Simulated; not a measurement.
# CH3+ (quintet): one geometry, many settings

What do other methods and options give for CH3+ (quintet) at this geometry, and how long do they take?

Program: an electronic-structure code, Gaussian basis. Level of theory: the settings change from run to run. These are calculated values, not measurements.

15 further runs of the same task are left out: 4 that didn't finish, 11 set aside as unsound or not needed.

### Step 1. The system

The geometry is a PBE0/def2-TZVP stationary point (not a proven minimum) of the parent state, kept for this charge and spin.

4 atoms, charge 1, spin multiplicity 5.

Atoms are counted from 1 here; the program's logs count them from 0.

Bond lengths: C1–H2 1.170 Å, C1–H3 1.083 Å, C1–H4 1.170 Å. Angles: H2–C1–H3 144.3°, H2–C1–H4 71.5°, H3–C1–H4 144.3°.

Geometry (Å):

```csv
atom,x (Å),y (Å),z (Å)
C1,0.0000,0.0000,0.0548
H2,0.0000,0.6835,-0.8953
H3,0.0000,0.0000,1.1377
H4,0.0000,-0.6835,-0.8953
```

### Step 2. BCCD(T) on UHF/cc-pVDZ

in.yaml

```yaml
crystal:
  periodic: [false, false, false]
  atoms:
    - {symbol: C, position_ang: [0.000000, 0.000000, 0.054784]}
    - {symbol: H, position_ang: [0.000000, 0.683459, -0.895251]}
    - {symbol: H, position_ang: [0.000000, 0.000000, 1.137696]}
    - {symbol: H, position_ang: [0.000000, -0.683459, -0.895251]}
basis:
  gaussian: {orbitals: cc-pVDZ}
total_charge: 1
magnetization: {spin_polarized: true, initial_magnetization: 4}
correlation: {method: bccd_t, electrons: outside_noble_gas, diis_vectors: 4}
scf: {omitted_lower_state_checks: [cluster_reference]}
```

On the command line:

```sh
> dft run in.yaml --threads 1 --pin off --events-out ev --progress --plain --max-ram 2393MiB
```

The log of the run, cut to the lines that bear on the results:

```text
Functional definition: HF
  name "HF"
  cite "Fock, Z. Phys. 61, 126 (1930) doi:10.1007/BF01340294"
  parent pbe
[...]
260 factors; integrals over basis functions are off by at most 1.7e-3 eV
[...]
mean field -1051.89450955 eV, -38.6564102262 hartree, gradient 7.4e-6 eV, S^2 6.003465; 5 other end points of the search recorded, 0 dependent functions left out
1 core orbitals not correlated: weight in the atoms' cores, before any rotation towards them, 1.000 or more for the frozen orbitals, at most 0.000 for the correlated occupied ones
reference -1051.89450955 eV, -38.6564102262 hartree; 5, 1 occupied and 23, 27 virtual orbitals, 260 factors
second order -2.23690930 eV of doubles, -0.00000000 eV of singles
cycle   1  -2.65969380 eV  change   -4.2e-1 eV  update   5.9e-2
[...]
cycle  18  -2.99055245 eV  change   -1.8e-6 eV  update   5.6e-6
perturbative correction -0.10217780 eV, -0.0037549649 hartree
Total energy: -1054.98723980 eV, -38.7700659667 hartree
Checks for a lower state left out: cluster_reference
```

Wall time 0.66 s (1 thread of Intel Xeon at 2.60GHz, shared host).

From the report: ⟨S²⟩ of the determinant 6.003 (pure quintet: 6.00); correlation -3.0927 eV; largest double amplitude 0.11.

### Step 3. CISDT/STO-3G

in.yaml

```yaml
crystal:
  periodic: [false, false, false]
  atoms:
    - {symbol: C, position_ang: [0.000000, 0.000000, 0.054784]}
    - {symbol: H, position_ang: [0.000000, 0.683459, -0.895251]}
    - {symbol: H, position_ang: [0.000000, 0.000000, 1.137696]}
    - {symbol: H, position_ang: [0.000000, -0.683459, -0.895251]}
basis:
  gaussian: {orbitals: STO-3G, fitting: {mean_field: def2-universal-jkfit}}
total_charge: 1
magnetization: {spin_polarized: false, initial_magnetization: 4}
correlation: {active_space: {ras: {orbitals: [1, 4, 2], electrons: 6, max_holes: 3, max_particles: 3}, fixed_orbitals: true}}
scf: {lower_state_search: off}
```

Launched as before.

The log of the run:

```text
Functional definition: HF
  name "HF"
  cite "Fock, Z. Phys. 61, 126 (1930) doi:10.1007/BF01340294"
  parent pbe
  exchange = exact_x
  correlation = 0
these checks for a lower state are left out or cut short: stability, starts, cluster_reference, orbital_swaps, neighbouring_geometries, increment
129 factors; integrals over basis functions are off by at most 3.8e-3 eV
mean field evaluation 1: about -1036.3415 eV, gradient 3.0e0 eV
mean field evaluation 2: about -1036.4931 eV, gradient 1.6e0 eV
mean field evaluation 4: about -1036.6685 eV, gradient 1.0e0 eV
mean field evaluation 8: about -1036.7567 eV, gradient 1.9e-4 eV
mean field -1036.75668556 eV, -38.1001054553 hartree, gradient 2.4e-6 eV, S^2 6.000000; 0 other end points of the search recorded, 0 dependent functions left out
reference -1036.75668556 eV, -38.1001054553 hartree; 6, 2 occupied and 2, 6 virtual orbitals, 129 factors
state -1038.21336296 eV, -38.1536373625 hartree
Total energy: -1038.21336296 eV, -38.1536373625 hartree
Checks for a lower state left out: stability, starts, cluster_reference, orbital_swaps, neighbouring_geometries, increment
```

Wall time 0.06 s (1 thread of Intel Xeon at 2.60GHz, shared host).

From the report: 48 determinants.

### Step 4. CASCI(4,7)/6-31G

in.yaml

```yaml
crystal:
  periodic: [false, false, false]
  atoms:
    - {symbol: C, position_ang: [0.000000, 0.000000, 0.054784]}
    - {symbol: H, position_ang: [0.000000, 0.683459, -0.895251]}
    - {symbol: H, position_ang: [0.000000, 0.000000, 1.137696]}
    - {symbol: H, position_ang: [0.000000, -0.683459, -0.895251]}
basis:
  gaussian: {orbitals: 6-31G}
total_charge: 1
magnetization: {spin_polarized: false, initial_magnetization: 4}
correlation: {active_space: {window: {electrons: 4, orbitals: 7}, fixed_orbitals: true}}
```

Same command.

The log of the run:

```text
Functional definition: HF
  name "HF"
  cite "Fock, Z. Phys. 61, 126 (1930) doi:10.1007/BF01340294"
  parent pbe
  exchange = exact_x
  correlation = 0
223 factors; integrals over basis functions are off by at most 3.2e-4 eV
mean field evaluation 1: about -1050.4455 eV, gradient 8.2e0 eV
mean field evaluation 2: about -1050.4524 eV, gradient 8.2e0 eV
mean field evaluation 4: about -1050.9589 eV, gradient 1.0e0 eV
mean field evaluation 8: about -1051.1045 eV, gradient 2.5e-1 eV
mean field evaluation 16: about -1050.9906 eV, gradient 1.0e0 eV
mean field -1051.10528327 eV, -38.6274066953 hartree, gradient 8.5e-6 eV, S^2 6.000000; 2 other end points of the search recorded, 0 dependent functions left out
reference -1051.10528327 eV, -38.6274066953 hartree; 6, 2 occupied and 9, 13 virtual orbitals, 223 factors
state -1051.15281456 eV, -38.6291534380 hartree
Total energy: -1051.15281456 eV, -38.6291534380 hartree
```

It took 0.09 s on 1 thread of Intel Xeon at 2.60GHz, shared host.

From the report: 10 determinants; active occupations 1.00, 1.00, 1.00, 1.00, 0.00, 0.00, 0.00.

### Step 5. BCCD/def2-mTZVP

Edit in.yaml of step 4 so:

```diff
@@ -8,5 +8,6 @@
 basis:
-  gaussian: {orbitals: 6-31G}
+  gaussian: {orbitals: def2-mTZVP}
 total_charge: 1
 magnetization: {spin_polarized: false, initial_magnetization: 4}
-correlation: {active_space: {window: {electrons: 4, orbitals: 7}, fixed_orbitals: true}}
+hamiltonian: {xc: {name: PBE0}}
+correlation: {method: bccd, electrons: valence}
```

The command is unchanged.

The log of the run, cut to the lines that bear on the results:

```text
Functional definition: PBE0
  name "PBE0"
  cite "Adamo & Barone, J. Chem. Phys. 110, 6158 (1999) doi:10.1063/1.478522"
  cite "Perdew, Burke & Ernzerhof, Phys. Rev. Lett. 77, 3865 (1996) doi:10.1103/PhysRevLett.77.3865"
  parent pbe
[...]
284 factors; integrals over basis functions are off by at most 1.3e-3 eV
[...]
mean field -1056.69061526 eV, -38.8326638600 hartree, gradient 4.0e-6 eV, S^2 6.000000; 2 other end points of the search recorded, 0 dependent functions left out
[...]
1 core orbitals not correlated: weight in the atoms' cores, before any rotation towards them, 1.000 or more for the frozen orbitals, at most 0.000 for the correlated occupied ones
reference -1051.74146885 eV, -38.6507860842 hartree; 5, 1 occupied and 22, 26 virtual orbitals, 284 factors
second order -2.34384810 eV of doubles, -0.10712865 eV of singles
cycle   1  -2.81624574 eV  change   -3.6e-1 eV  update   5.3e-2
[...]
cycle  11  -3.01395929 eV  change    1.3e-6 eV  update   4.8e-6
Total energy: -1054.75542813 eV, -38.7615470450 hartree
```

Run time: 0.9 s. Hardware: 1 thread of Intel Xeon at 2.60GHz, shared host.

From the report: correlation -3.0140 eV; largest double amplitude 0.12.

### Step 6. HF/STO-3G

Edit in.yaml of step 5 so:

```diff
@@ -8,6 +8,7 @@
 basis:
-  gaussian: {orbitals: def2-mTZVP}
+  gaussian: {orbitals: STO-3G}
 total_charge: 1
-magnetization: {spin_polarized: false, initial_magnetization: 4}
-hamiltonian: {xc: {name: PBE0}}
-correlation: {method: bccd, electrons: valence}
+magnetization: {spin_polarized: true, initial_magnetization: 4}
+hamiltonian: {xc: hf}
+accuracy: high
+output: {orbitals: {seedname: orbitals}}
```

The command is unchanged.

The log of the run:

```text
Functional definition: HF
  name "HF"
  cite "Fock, Z. Phys. 61, 126 (1930) doi:10.1007/BF01340294"
  parent pbe
  exchange = exact_x
  correlation = 0
108 factors; integrals over basis functions are off by at most 5.3e-9 eV
mean field evaluation 1: about -1036.2783 eV, gradient 2.6e0 eV
mean field evaluation 2: about -1036.3777 eV, gradient 2.6e0 eV
mean field evaluation 4: about -1036.5689 eV, gradient 1.4e0 eV
mean field evaluation 8: about -1036.7715 eV, gradient 6.8e-2 eV
mean field evaluation 16: about -1036.7679 eV, gradient 2.5e-3 eV
mean field evaluation 32: about -1036.7976 eV, gradient 2.2e-3 eV
mean field evaluation 64: about -1036.0993 eV, gradient 3.5e0 eV
mean field evaluation 96: about -1036.7976 eV, gradient 7.9e-8 eV
mean field -1036.79761883 eV, -38.1016097255 hartree, gradient 7.9e-8 eV, S^2 6.003171; 4 other end points of the search recorded, 0 dependent functions left out
reference -1036.79761883 eV, -38.1016097255 hartree; 6, 2 occupied and 2, 6 virtual orbitals, 108 factors
Total energy: -1036.79761883 eV, -38.1016097255 hartree
```

It took 0.09 s on 1 thread of Intel Xeon at 2.60GHz, shared host.

From the report: ⟨S²⟩ of the determinant 6.003 (pure quintet: 6.00).

### Step 7. CCSD(T)/6-31G

Edit in.yaml of step 6 so:

```diff
@@ -8,7 +8,7 @@
 basis:
-  gaussian: {orbitals: STO-3G}
+  gaussian: {orbitals: 6-31G}
 total_charge: 1
-magnetization: {spin_polarized: true, initial_magnetization: 4}
-hamiltonian: {xc: hf}
-accuracy: high
-output: {orbitals: {seedname: orbitals}}
+magnetization: {spin_polarized: false, initial_magnetization: 4}
+hamiltonian: {xc: {name: B3LYP}}
+correlation: {method: ccsd_t, electrons: all, diis_vectors: 1}
+output: {forces: true}
```

Same command.

The log of the run, cut to the lines that bear on the results:

```text
Functional definition: B3LYP
  name "B3LYP"
  cite "Stephens, Devlin, Chabalowski & Frisch, J. Phys. Chem. 98, 11623 (1994) doi:10.1021/j100096a001"
  cite "Becke, Phys. Rev. A 38, 3098 (1988) doi:10.1103/PhysRevA.38.3098"
  cite "Lee, Yang & Parr, Phys. Rev. B 37, 785 (1988) doi:10.1103/PhysRevB.37.785"
  cite "Vosko, Wilk & Nusair, Can. J. Phys. 58, 1200 (1980) doi:10.1139/p80-159"
[...]
223 factors; integrals over basis functions are off by at most 3.2e-4 eV
[...]
mean field -1057.35594407 eV, -38.8571142431 hartree, gradient 9.4e-6 eV, S^2 6.000000; 2 other end points of the search recorded, 0 dependent functions left out
[...]
reference -1050.89851045 eV, -38.6198079344 hartree; 6, 2 occupied and 9, 13 virtual orbitals, 223 factors
second order -1.41576053 eV of doubles, -0.10999225 eV of singles
cycle   1  -1.88689397 eV  change   -3.6e-1 eV  update   6.0e-2
[...]
cycle  18  -2.12752795 eV  change    2.7e-7 eV  update   4.8e-7
perturbative correction -0.04157319 eV, -0.0015277867 hartree
[...]
Total energy: -1053.06761159 eV, -38.6995209311 hartree
Atom 0 at     0.000000     0.000000     0.054784 Å, force     0.000000     0.000000    -3.601071 eV/Å
Atom 1 at     0.000000     0.683459    -0.895251 Å, force    -0.000000     3.006943    -4.910492 eV/Å
Atom 2 at     0.000000     0.000000     1.137696 Å, force     0.000000     0.000000    13.422056 eV/Å
Atom 3 at     0.000000    -0.683459    -0.895251 Å, force     0.000000    -3.006943    -4.910492 eV/Å
Dipole moment:     0.000000     0.000000    -0.029905 e Å
```

It took 0.81 s on 1 thread of Intel Xeon at 2.60GHz, shared host.

From the report: correlation -2.1691 eV; T1 0.019; largest double amplitude 0.14. The orbitals are Kohn-Sham ones, so correlation energy and T1 don't compare with those on Hartree-Fock orbitals.

### Step 8. MRCISD+Q(relaxed)(8,6)/6-31G

Edit in.yaml of step 7 so:

```diff
@@ -11,4 +11,3 @@
 magnetization: {spin_polarized: false, initial_magnetization: 4}
-hamiltonian: {xc: {name: B3LYP}}
-correlation: {method: ccsd_t, electrons: all, diis_vectors: 1}
-output: {forces: true}
+correlation: {method: fic_mrcisd_q_relaxed, electrons: all, active_space: {window: {electrons: 8, orbitals: 6}}}
+scf: {lower_state_search: off}
```

Same command.

The log of the run, cut to the lines that bear on the results:

```text
Functional definition: HF
  name "HF"
  cite "Fock, Z. Phys. 61, 126 (1930) doi:10.1007/BF01340294"
  parent pbe
[...]
223 factors; integrals over basis functions are off by at most 3.2e-4 eV
[...]
mean field -1051.10528327 eV, -38.6274066953 hartree, gradient 8.5e-6 eV, S^2 6.000000; 0 other end points of the search recorded, 0 dependent functions left out
reference -1051.10528327 eV, -38.6274066953 hartree; 6, 2 occupied and 9, 13 virtual orbitals, 223 factors
state -1051.10529712 eV, -38.6274072044 hartree
contracted CI cycle   1: correlation 0.00000000 eV, 0.0000000000 hartree, residual 9.74e0 eV
contracted CI cycle   2: correlation -1.73584838 eV, -0.0637912512 hartree, residual 2.07e0 eV
contracted CI cycle   3: correlation -1.84671393 eV, -0.0678654854 hartree, residual 1.18e0 eV
contracted CI cycle   4: correlation -1.86811260 eV, -0.0686518717 hartree, residual 6.04e-1 eV
contracted CI cycle   5: correlation -1.87686149 eV, -0.0689733875 hartree, residual 3.55e-1 eV
contracted CI cycle   6: correlation -1.87967237 eV, -0.0690766857 hartree, residual 2.25e-1 eV
contracted CI cycle   7: correlation -1.88030962 eV, -0.0691001039 hartree, residual 5.86e-2 eV
contracted CI cycle   8: correlation -1.88036454 eV, -0.0691021223 hartree, residual 1.78e-2 eV
contracted CI cycle   9: correlation -1.88036908 eV, -0.0691022893 hartree, residual 5.15e-3 eV
contracted CI cycle  10: correlation -1.88036948 eV, -0.0691023039 hartree, residual 1.44e-3 eV
contracted CI cycle  11: correlation -1.88036952 eV, -0.0691023051 hartree, residual 5.63e-4 eV
state -1051.10529712 eV, -38.6274072044 hartree; corrected -1053.12115585 eV, -38.7014886465 hartree
Total energy: -1053.12115585 eV, -38.7014886465 hartree
Checks for a lower state left out: stability, starts, cluster_reference, orbital_swaps, neighbouring_geometries, increment
```

Wall time 0.51 s (1 thread of Intel Xeon at 2.60GHz, shared host).

From the report: 6 determinants; active occupations 2.00, 2.00, 1.00, 1.00, 1.00, 1.00.

### Step 9. MP2 on ROHF/6-31G

Edit in.yaml of step 8 so:

```diff
@@ -11,3 +11,2 @@
 magnetization: {spin_polarized: false, initial_magnetization: 4}
-correlation: {method: fic_mrcisd_q_relaxed, electrons: all, active_space: {window: {electrons: 8, orbitals: 6}}}
-scf: {lower_state_search: off}
+correlation: {method: mp2, electrons: outside_noble_gas}
```

Same command.

The log of the run, cut to the lines that bear on the results:

```text
Functional definition: HF
  name "HF"
  cite "Fock, Z. Phys. 61, 126 (1930) doi:10.1007/BF01340294"
  parent pbe
[...]
223 factors; integrals over basis functions are off by at most 3.2e-4 eV
[...]
mean field -1051.10528327 eV, -38.6274066953 hartree, gradient 8.5e-6 eV, S^2 6.000000; 2 other end points of the search recorded, 0 dependent functions left out
[...]
1 core orbitals not correlated: weight in the atoms' cores, before any rotation towards them, 1.000 or more for the frozen orbitals, at most 0.000 for the correlated occupied ones
reference -1051.10528327 eV, -38.6274066953 hartree; 5, 1 occupied and 9, 13 virtual orbitals, 223 factors
second order -1.23845890 eV of doubles, -0.02404471 eV of singles
Total energy: -1052.36778688 eV, -38.6738028473 hartree
```

Run time: 0.15 s. Hardware: 1 thread of Intel Xeon at 2.60GHz, shared host.

### Step 10. CASCI(4,9)/6-31G

Edit in.yaml of step 9 so:

```diff
@@ -11,2 +11,3 @@
 magnetization: {spin_polarized: false, initial_magnetization: 4}
-correlation: {method: mp2, electrons: outside_noble_gas}
+correlation: {active_space: {window: {electrons: 4, orbitals: 9}, fixed_orbitals: true}}
+output: {forces: true}
```

The command is unchanged.

The log of the run, cut to the lines that bear on the results:

```text
Functional definition: HF
  name "HF"
  cite "Fock, Z. Phys. 61, 126 (1930) doi:10.1007/BF01340294"
  parent pbe
[...]
223 factors; integrals over basis functions are off by at most 3.2e-4 eV
[...]
mean field -1051.10528327 eV, -38.6274066953 hartree, gradient 8.5e-6 eV, S^2 6.000000; 2 other end points of the search recorded, 0 dependent functions left out
reference -1051.10528327 eV, -38.6274066953 hartree; 6, 2 occupied and 9, 13 virtual orbitals, 223 factors
state -1051.27078642 eV, -38.6334888241 hartree
[...]
Total energy: -1051.27078642 eV, -38.6334888241 hartree
Atom 0 at     0.000000     0.000000     0.054784 Å, force    -0.000000     0.000000    -7.991007 eV/Å
Atom 1 at     0.000000     0.683459    -0.895251 Å, force     0.000000     1.570792    -3.949124 eV/Å
Atom 2 at     0.000000     0.000000     1.137696 Å, force     0.000000    -0.000000    15.889255 eV/Å
Atom 3 at     0.000000    -0.683459    -0.895251 Å, force     0.000000    -1.570792    -3.949124 eV/Å
Dipole moment:    -0.000000     0.000000    -0.122830 e Å
```

Wall time 0.15 s (1 thread of Intel Xeon at 2.60GHz, shared host).

From the report: 38 determinants; active occupations 1.00, 1.00, 1.00, 1.00, 0.00, 0.00, 0.00, 0.00, 0.00.

### Step 11. All runs side by side

| level | correlated | functions | energy (eV) | time |
| --- | --- | --- | --- | --- |
| BCCD(T) on UHF/cc-pVDZ | outside noble gas | 29 | -1054.9872 | 0.66 s |
| CISDT/STO-3G | outside noble gas | 8 | -1038.2134 | 0.06 s |
| CASCI(4,7)/6-31G |  | 15 | -1051.1528 | 0.09 s |
| BCCD/def2-mTZVP (on PBE0 orbitals) | valence | 28 | -1054.7554 | 0.9 s |
| HF/STO-3G |  | 8 | -1036.7976 | 0.09 s |
| CCSD(T)/6-31G (on B3LYP orbitals) | all | 15 | -1053.0676 | 0.81 s |
| MRCISD+Q(relaxed)(8,6)/6-31G | all | 15 | -1053.1212 | 0.51 s |
| MP2 on ROHF/6-31G | outside noble gas | 15 | -1052.3678 | 0.15 s |
| CASCI(4,9)/6-31G |  | 15 | -1051.2708 | 0.15 s |

### Step 12. Results

| quantity | value |
| --- | --- |
| runs | 9 |
| quickest | CISDT/STO-3G, 0.06 s |
| slowest | BCCD/def2-mTZVP (on PBE0 orbitals), 0.9 s |

In words: Total energies in different bases, with other cores or another treatment of relativity can't be set against each other. BCCD/def2-mTZVP (on PBE0 orbitals) took 15 times as long as CISDT/STO-3G; the jobs differ in more than the method.
